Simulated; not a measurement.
# AlH2(NMe2) (C₂H₈AlN): Born-Oppenheimer dynamics

What does AlH2(NMe2) (C₂H₈AlN) do in its first 30 fs at constant energy, with the temperature set to 500 K?

The runs use an electronic-structure code, Gaussian basis; r2SCAN/6-31G*.

## Step 1: The geometry

The structure was relaxed beforehand with PBE0-D4/def2-SVP.

12 atoms, charge 0, spin multiplicity 1.

Atoms are counted from 1 here; the program's logs count them from 0.

Bond lengths: Al1–H2 1.587 Å, Al1–H3 1.588 Å, Al1–N4 1.785 Å, N4–C5 1.442 Å, N4–C6 1.442 Å, C5–H7 1.108 Å, C5–H8 1.101 Å, C5–H9 1.108 Å, C6–H10 1.101 Å, C6–H11 1.108 Å, C6–H12 1.108 Å. Angles: H2–Al1–H3 125.3°, H2–Al1–N4 117.3°, H3–Al1–N4 117.3°, Al1–N4–C5 123.6°, Al1–N4–C6 123.6°, C5–N4–C6 112.8°, N4–C5–H7 111.9°, N4–C5–H8 111.0°, N4–C5–H9 111.9°, H7–C5–H8 107.6°, H7–C5–H9 106.8°, H8–C5–H9 107.6°, N4–C6–H10 111.0°, N4–C6–H11 111.9°, N4–C6–H12 111.8°, H10–C6–H11 107.6°, H10–C6–H12 107.6°, H11–C6–H12 106.8°.

## Step 2: Dynamics

Input file in.yaml:

```yaml
crystal:
  periodic: [false, false, false]
  atoms:
    - {symbol: Al, position_ang: [0.932599, 1.612595, 0.003391]}
    - {symbol: H, position_ang: [1.710544, 2.007984, -1.322613]}
    - {symbol: H, position_ang: [0.895523, 2.472680, 1.337292]}
    - {symbol: N, position_ang: [0.038180, 0.067558, -0.000532]}
    - {symbol: C, position_ang: [-0.709990, -0.423981, 1.130458]}
    - {symbol: C, position_ang: [-0.013992, -0.822576, -1.134215]}
    - {symbol: H, position_ang: [-1.782389, -0.561889, 0.887416]}
    - {symbol: H, position_ang: [-0.648889, 0.276281, 1.978043]}
    - {symbol: H, position_ang: [-0.332521, -1.405584, 1.479939]}
    - {symbol: H, position_ang: [0.564134, -0.418423, -1.979759]}
    - {symbol: H, position_ang: [0.399632, -1.822217, -0.893816]}
    - {symbol: H, position_ang: [-1.052820, -0.982426, -1.485594]}
basis:
  gaussian: {orbitals: "6-31G*"}
magnetization: {spin_polarized: true, initial_magnetization: 0}
hamiltonian: {xc: {name: r2SCAN}}
md: {timestep: 2 fs, n_steps: 15, ensemble: nve, temperature: 500, initial_velocities: maxwell_boltzmann, seed: 761}
scf: {omitted_lower_state_checks: [starts]}
```

Started as:

```console
$ dft run in.yaml --threads 4 --pin off --events-out ev --progress --plain --max-ram 3916MiB
```

What it wrote:

```text
Functional definition: r2SCAN
  name "r2SCAN"
  cite "Furness, Kaplan, Ning, Perdew & Sun, J. Phys. Chem. Lett. 11, 8208 (2020) doi:10.1021/acs.jpclett.0c02405"
  cite "Furness, Kaplan, Ning, Perdew & Sun, J. Phys. Chem. Lett. 11, 9248 (2020) doi:10.1021/acs.jpclett.0c03077"
  parent r2scan
  parameter k0 = 0.174
  parameter k1 = 0.065
  parameter a1 = 4.9479
  exchange = r2scan_x(k0 = k0, k1 = k1, a1 = a1)
  correlation = r2scan_c
these checks for a lower state are left out or cut short: starts
1078 factors; their error is unknown
mean field evaluation 1: about -10279.6797 eV, gradient 4.2e1 eV
mean field evaluation 2: about -10242.0174 eV, gradient 8.7e1 eV
mean field evaluation 4: about -10287.8274 eV, gradient 5.6e0 eV
mean field evaluation 8: about -10287.9749 eV, gradient 2.5e-1 eV
mean field evaluation 16: about -10287.9125 eV, gradient 1.6e-4 eV
mean field -10287.91253344 eV, -378.0738122064 hartree, gradient 2.9e-5 eV, S^2 0.000000; 0 other end points of the search recorded, 0 dependent functions left out
the calculation of the forces begins
reference -10287.91254924 eV, -378.0738127869 hartree; 20, 20 occupied and 60, 60 virtual orbitals, 1078 factors
md step     0: t =     0.00 fs  T =   500.0 K  F+E_penalty+E_count = -10287.91253344 eV  E_kin = 0.646300 eV  conserved = -10287.26623345 eV  (31 SCF iters)
these checks for a lower state are left out or cut short: starts, cluster_reference, orbital_swaps, neighbouring_geometries, increment
1078 factors; their error is unknown
mean field -10287.65579900 eV, -378.0643773897 hartree, gradient 1.4e-5 eV, S^2 0.000000; 0 other end points of the search recorded, 0 dependent functions left out
the calculation of the forces begins
reference -10287.65581489 eV, -378.0643779735 hartree; 20, 20 occupied and 60, 60 virtual orbitals, 1078 factors
md step     1: t =     2.00 fs  T =   342.2 K  F+E_penalty+E_count = -10287.65579900 eV  E_kin = 0.442381 eV  conserved = -10287.21341823 eV  (31 SCF iters)
these checks for a lower state are left out or cut short: starts, cluster_reference, orbital_swaps, neighbouring_geometries, increment
1078 factors; their error is unknown
mean field evaluation 32: about -10287.4758 eV, gradient 1.4e-5 eV
mean field -10287.47579514 eV, -378.0577623700 hartree, gradient 1.4e-5 eV, S^2 0.000000; 0 other end points of the search recorded, 0 dependent functions left out
the calculation of the forces begins
reference -10287.47581106 eV, -378.0577629549 hartree; 20, 20 occupied and 60, 60 virtual orbitals, 1078 factors
md step     2: t =     4.00 fs  T =   205.6 K  F+E_penalty+E_count = -10287.47579514 eV  E_kin = 0.265707 eV  conserved = -10287.21008841 eV  (32 SCF iters)
these checks for a lower state are left out or cut short: starts, cluster_reference, orbital_swaps, neighbouring_geometries, increment
1078 factors; their error is unknown
mean field -10287.48051055 eV, -378.0579356580 hartree, gradient 1.7e-5 eV, S^2 0.000000; 0 other end points of the search recorded, 0 dependent functions left out
the calculation of the forces begins
reference -10287.48052644 eV, -378.0579362419 hartree; 20, 20 occupied and 60, 60 virtual orbitals, 1078 factors
md step     3: t =     6.00 fs  T =   190.7 K  F+E_penalty+E_count = -10287.48051055 eV  E_kin = 0.246436 eV  conserved = -10287.23407442 eV  (32 SCF iters)
these checks for a lower state are left out or cut short: starts, cluster_reference, orbital_swaps, neighbouring_geometries, increment
1078 factors; their error is unknown
mean field -10287.40893661 eV, -378.0553053644 hartree, gradient 1.6e-5 eV, S^2 0.000000; 0 other end points of the search recorded, 0 dependent functions left out
the calculation of the forces begins
reference -10287.40895249 eV, -378.0553059479 hartree; 20, 20 occupied and 60, 60 virtual orbitals, 1078 factors
md step     4: t =     8.00 fs  T =   172.7 K  F+E_penalty+E_count = -10287.40893661 eV  E_kin = 0.223256 eV  conserved = -10287.18568106 eV  (31 SCF iters)
these checks for a lower state are left out or cut short: starts, cluster_reference, orbital_swaps, neighbouring_geometries, increment
1078 factors; their error is unknown
mean field -10287.70814586 eV, -378.0663011014 hartree, gradient 1.2e-5 eV, S^2 0.000000; 0 other end points of the search recorded, 0 dependent functions left out
the calculation of the forces begins
reference -10287.70816176 eV, -378.0663016855 hartree; 20, 20 occupied and 60, 60 virtual orbitals, 1078 factors
md step     5: t =    10.00 fs  T =   344.7 K  F+E_penalty+E_count = -10287.70814586 eV  E_kin = 0.445576 eV  conserved = -10287.26256998 eV  (33 SCF iters)
these checks for a lower state are left out or cut short: starts, cluster_reference, orbital_swaps, neighbouring_geometries, increment
1078 factors; their error is unknown
mean field -10287.64375936 eV, -378.0639349410 hartree, gradient 1.9e-5 eV, S^2 0.000000; 0 other end points of the search recorded, 0 dependent functions left out
the calculation of the forces begins
reference -10287.64377528 eV, -378.0639355260 hartree; 20, 20 occupied and 60, 60 virtual orbitals, 1078 factors
md step     6: t =    12.00 fs  T =   322.8 K  F+E_penalty+E_count = -10287.64375936 eV  E_kin = 0.417255 eV  conserved = -10287.22650481 eV  (31 SCF iters)
these checks for a lower state are left out or cut short: starts, cluster_reference, orbital_swaps, neighbouring_geometries, increment
1078 factors; their error is unknown
mean field evaluation 64: about -10287.5093 eV, gradient 1.9e-4 eV
mean field -10287.50925954 eV, -378.0589921639 hartree, gradient 1.3e-5 eV, S^2 0.000000; 0 other end points of the search recorded, 0 dependent functions left out
the calculation of the forces begins
reference -10287.50927545 eV, -378.0589927485 hartree; 20, 20 occupied and 60, 60 virtual orbitals, 1078 factors
md step     7: t =    14.00 fs  T =   227.5 K  F+E_penalty+E_count = -10287.50925954 eV  E_kin = 0.294042 eV  conserved = -10287.21521797 eV  (33 SCF iters)
these checks for a lower state are left out or cut short: starts, cluster_reference, orbital_swaps, neighbouring_geometries, increment
1078 factors; their error is unknown
mean field -10287.52397748 eV, -378.0595330383 hartree, gradient 1.4e-5 eV, S^2 0.000000; 0 other end points of the search recorded, 0 dependent functions left out
the calculation of the forces begins
reference -10287.52399335 eV, -378.0595336213 hartree; 20, 20 occupied and 60, 60 virtual orbitals, 1078 factors
md step     8: t =    16.00 fs  T =   226.0 K  F+E_penalty+E_count = -10287.52397748 eV  E_kin = 0.292126 eV  conserved = -10287.23185115 eV  (32 SCF iters)
these checks for a lower state are left out or cut short: starts, cluster_reference, orbital_swaps, neighbouring_geometries, increment
1078 factors; their error is unknown
mean field -10287.46303855 eV, -378.0572935739 hartree, gradient 2.2e-5 eV, S^2 0.000000; 0 other end points of the search recorded, 0 dependent functions left out
the calculation of the forces begins
reference -10287.46305441 eV, -378.0572941568 hartree; 20, 20 occupied and 60, 60 virtual orbitals, 1078 factors
md step     9: t =    18.00 fs  T =   192.9 K  F+E_penalty+E_count = -10287.46303855 eV  E_kin = 0.249308 eV  conserved = -10287.21373061 eV  (33 SCF iters)
these checks for a lower state are left out or cut short: starts, cluster_reference, orbital_swaps, neighbouring_geometries, increment
1078 factors; their error is unknown
mean field -10287.60115402 eV, -378.0623692239 hartree, gradient 1.8e-5 eV, S^2 0.000000; 0 other end points of the search recorded, 0 dependent functions left out
the calculation of the forces begins
reference -10287.60116993 eV, -378.0623698082 hartree; 20, 20 occupied and 60, 60 virtual orbitals, 1078 factors
md step    10: t =    20.00 fs  T =   277.0 K  F+E_penalty+E_count = -10287.60115402 eV  E_kin = 0.358047 eV  conserved = -10287.24310657 eV  (32 SCF iters)
these checks for a lower state are left out or cut short: starts, cluster_reference, orbital_swaps, neighbouring_geometries, increment
1078 factors; their error is unknown
mean field -10287.62399376 eV, -378.0632085688 hartree, gradient 2.0e-5 eV, S^2 0.000000; 0 other end points of the search recorded, 0 dependent functions left out
the calculation of the forces begins
reference -10287.62400971 eV, -378.0632091549 hartree; 20, 20 occupied and 60, 60 virtual orbitals, 1078 factors
md step    11: t =    22.00 fs  T =   298.5 K  F+E_penalty+E_count = -10287.62399376 eV  E_kin = 0.385814 eV  conserved = -10287.23817997 eV  (33 SCF iters)
these checks for a lower state are left out or cut short: starts, cluster_reference, orbital_swaps, neighbouring_geometries, increment
1078 factors; their error is unknown
mean field evaluation 96: about -10287.4866 eV, gradient 2.3e0 eV
mean field -10287.45877076 eV, -378.0571367356 hartree, gradient 2.0e-5 eV, S^2 0.000000; 0 other end points of the search recorded, 0 dependent functions left out
the calculation of the forces begins
reference -10287.45878673 eV, -378.0571373224 hartree; 20, 20 occupied and 60, 60 virtual orbitals, 1078 factors
md step    12: t =    24.00 fs  T =   186.4 K  F+E_penalty+E_count = -10287.45877076 eV  E_kin = 0.240886 eV  conserved = -10287.21788434 eV  (34 SCF iters)
these checks for a lower state are left out or cut short: starts, cluster_reference, orbital_swaps, neighbouring_geometries, increment
1078 factors; their error is unknown
mean field -10287.43440160 eV, -378.0562411854 hartree, gradient 1.7e-5 eV, S^2 0.000000; 0 other end points of the search recorded, 0 dependent functions left out
the calculation of the forces begins
reference -10287.43441756 eV, -378.0562417717 hartree; 20, 20 occupied and 60, 60 virtual orbitals, 1078 factors
md step    13: t =    26.00 fs  T =   166.0 K  F+E_penalty+E_count = -10287.43440160 eV  E_kin = 0.214580 eV  conserved = -10287.21982155 eV  (33 SCF iters)
these checks for a lower state are left out or cut short: starts, cluster_reference, orbital_swaps, neighbouring_geometries, increment
1078 factors; their error is unknown
mean field -10287.49585719 eV, -378.0584996366 hartree, gradient 2.4e-5 eV, S^2 0.000000; 0 other end points of the search recorded, 0 dependent functions left out
the calculation of the forces begins
reference -10287.49587314 eV, -378.0585002226 hartree; 20, 20 occupied and 60, 60 virtual orbitals, 1078 factors
md step    14: t =    28.00 fs  T =   203.1 K  F+E_penalty+E_count = -10287.49585719 eV  E_kin = 0.262556 eV  conserved = -10287.23330077 eV  (33 SCF iters)
these checks for a lower state are left out or cut short: starts, cluster_reference, orbital_swaps, neighbouring_geometries, increment
1078 factors; their error is unknown
mean field -10287.58008723 eV, -378.0615950334 hartree, gradient 2.0e-5 eV, S^2 0.000000; 0 other end points of the search recorded, 0 dependent functions left out
the calculation of the forces begins
reference -10287.58010320 eV, -378.0615956203 hartree; 20, 20 occupied and 60, 60 virtual orbitals, 1078 factors
these checks for a lower state are left out or cut short: starts
1078 factors; their error is unknown
mean field -10287.58008723 eV, -378.0615950334 hartree, gradient 2.9e-5 eV, S^2 0.000000; 0 other end points of the search recorded, 0 dependent functions left out
the calculation of the forces begins
reference -10287.58010320 eV, -378.0615956203 hartree; 20, 20 occupied and 60, 60 virtual orbitals, 1078 factors
md step    15: t =    30.00 fs  T =   279.7 K  F+E_penalty+E_count = -10287.58008723 eV  E_kin = 0.361604 eV  conserved = -10287.21848346 eV  (18 SCF iters)
Total energy: -10287.58010320 eV, -378.0615956203 hartree
Atom 0 at     0.948586     1.675942     0.022714 Å, force    -0.648473    -1.225458    -0.081877 eV/Å
Atom 1 at     1.955089     1.940168    -1.174554 Å, force    -0.007835     0.187165     0.007680 eV/Å
Atom 2 at     0.495194     2.510362     1.294913 Å, force     0.238170     0.150102    -0.012803 eV/Å
Atom 3 at     0.081648     0.060104    -0.028542 Å, force    -0.341414    -0.628803     0.102327 eV/Å
Atom 4 at    -0.687541    -0.441956     1.118050 Å, force    -0.512476    -0.130408     0.069769 eV/Å
Atom 5 at    -0.089020    -0.903716    -1.150747 Å, force     2.902865     0.965884     1.671848 eV/Å
Atom 6 at    -1.793606    -0.538847     0.926194 Å, force     0.538207     0.518366    -0.131343 eV/Å
Atom 7 at    -0.535447     0.221079     1.988028 Å, force    -0.136265    -0.330703    -0.138020 eV/Å
Atom 8 at    -0.436333    -1.500520     1.384610 Å, force     0.470825     0.590719    -0.030467 eV/Å
Atom 9 at     0.572323    -0.597498    -1.955229 Å, force    -0.159633    -0.022844    -0.520548 eV/Å
Atom 10 at     0.175264    -1.920536    -0.849456 Å, force     0.399333    -0.219245     0.238122 eV/Å
Atom 11 at    -1.084707    -0.958833    -1.396766 Å, force    -2.743305     0.145225    -1.174689 eV/Å
Dipole moment:    -0.086282    -0.147475    -0.033584 e Å
Checks for a lower state left out: starts
```

Run time: 46 s. Hardware: 4 threads of Arm Neoverse V1, shared host.

## Step 3: The trajectory

Step by step, with energies from the first frame:

| time (fs) | T (K) | potential (meV) | conserved (meV) | C6–H12 (Å) |
| --- | --- | --- | --- | --- |
| 0.0 | 500 | 0.0 | 0.00 | 1.108 |
| 2.0 | 342 | 256.7 | 52.82 | 1.193 |
| 4.0 | 206 | 436.7 | 56.15 | 1.191 |
| 6.0 | 191 | 432.0 | 32.16 | 1.105 |
| 8.0 | 173 | 503.6 | 80.55 | 1.020 |
| 10.0 | 345 | 204.4 | 3.66 | 1.077 |
| 12.0 | 323 | 268.8 | 39.73 | 1.172 |
| 14.0 | 227 | 403.3 | 51.02 | 1.197 |
| 16.0 | 226 | 388.6 | 34.38 | 1.134 |
| 18.0 | 193 | 449.5 | 52.50 | 1.038 |
| 20.0 | 277 | 311.4 | 23.13 | 1.049 |
| 22.0 | 298 | 288.5 | 28.05 | 1.148 |
| 24.0 | 186 | 453.8 | 48.35 | 1.202 |
| 26.0 | 166 | 478.1 | 46.41 | 1.166 |
| 28.0 | 203 | 416.7 | 32.93 | 1.069 |
| 30.0 | 280 | 332.4 | 47.75 | 1.027 |

Positions (Å) and forces (eV/Å) at 30.0 fs:

```xyz
12

Al    0.949    1.676    0.023   -0.648   -1.225   -0.082
H     1.955    1.940   -1.175   -0.008    0.187    0.008
H     0.495    2.510    1.295    0.238    0.150   -0.013
N     0.082    0.060   -0.029   -0.341   -0.629    0.102
C    -0.688   -0.442    1.118   -0.512   -0.130    0.070
C    -0.089   -0.904   -1.151    2.903    0.966    1.672
H    -1.794   -0.539    0.926    0.538    0.518   -0.131
H    -0.535    0.221    1.988   -0.136   -0.331   -0.138
H    -0.436   -1.501    1.385    0.471    0.591   -0.030
H     0.572   -0.597   -1.955   -0.160   -0.023   -0.521
H     0.175   -1.921   -0.849    0.399   -0.219    0.238
H    -1.085   -0.959   -1.397   -2.743    0.145   -1.175
```

## Step 4: Outcome

```
                              quantity                          value
                                length             15 steps of 2.0 fs
     temperature, first and last frame                     500, 280 K
              temperature, second half  mean 229 K, from 166 to 298 K
                swing of the potential                        504 meV
largest change of the conserved energy                      80.55 meV
                       range of C6–H12               1.020 to 1.202 Å
```

**Reading.** From 500 K at the start the temperature swings between 166 and 500 K: with 12 atoms it has no steady value yet; starting near a minimum, about half of the kinetic energy flows into the potential. The conserved energy moves by 80.55 meV, 16.0 % of the potential's swing: the step is long for the fastest motion. C6–H12 swings most, by 0.18 Å; no bond breaks. A run of 30 fs gives no averages.
